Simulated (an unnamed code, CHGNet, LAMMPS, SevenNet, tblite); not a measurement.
## Ladder of methods for the elastic constant C13 of wurtzite GaN

Reference value: 106 GPa (measured, temperature not stated, not corrected to a static lattice, sources range from 92.0 to 106; as tabulated in Oses et al. (2018), arXiv:1811.08464).

```
level (code)                                 value (GPa)  cell (Å³/atom)
-------------------------------------------  -----------  --------------
ionic model zapol1997 (shell model, LAMMPS)          142           11.63
Stillinger–Weber GaN.sw (LAMMPS)                     124           11.48
GFN1-xTB (tblite)                                   42.5           12.90
CHGNet-r²SCAN (CHGNet)                               [?]           11.42
SevenNet-l3i5 (SevenNet)                             [?]           11.73
LDA (unnamed code)                                         101           11.05
PBE (unnamed code)                                        80.2           11.76
PBEsol (unnamed code)                                      [?]           11.37
r²SCAN (unnamed code)                                     94.9           11.37
```

Task: Complete the blanks.

Result: 
- CHGNet-r²SCAN (CHGNet), value (GPa): 140
- SevenNet-l3i5 (SevenNet), value (GPa): 86.8
- PBEsol (unnamed code), value (GPa): 92.9

Differences against the reference: ionic model zapol1997 +34 %, Stillinger–Weber GaN.sw +17.0 %, GFN1-xTB -60 %, CHGNet-r²SCAN +32 %, SevenNet-l3i5 -18.1 %, LDA -4.7 %, PBE -24 %, PBEsol -12.4 %, r²SCAN -10.5 %.

Leaving aside ionic model zapol1997, Stillinger–Weber GaN.sw, which can be fitted to such values or carry a doubt: The reference's temperature isn't stated, so close values are not ranked against it. Off by more than 33 % (a bound picked here): GFN1-xTB (-60 %).

The measured value isn't corrected to a static lattice, so vibrations enter the comparison.  GFN1-xTB: the method was fitted mainly to molecules. GFN1-xTB: the run uses a supercell at the zone centre in place of a k mesh. Each level is taken at its own relaxed cell. Cutoffs differ between the levels. The unnamed code's density-functional and Hartree–Fock values are scalar-relativistic unless marked +SOC, with PAW data made under PBE.

Empirical potentials (Stillinger–Weber GaN.sw, ionic model zapol1997) are fitted to chosen data, which need not cover the solid at hand: agreement can be built in, and what lay outside the fit can be far off. Machine-learned potentials (CHGNet-r²SCAN, SevenNet-l3i5) are trained on DFT data, which may include these solids.

Differences are worked out from the printed values.
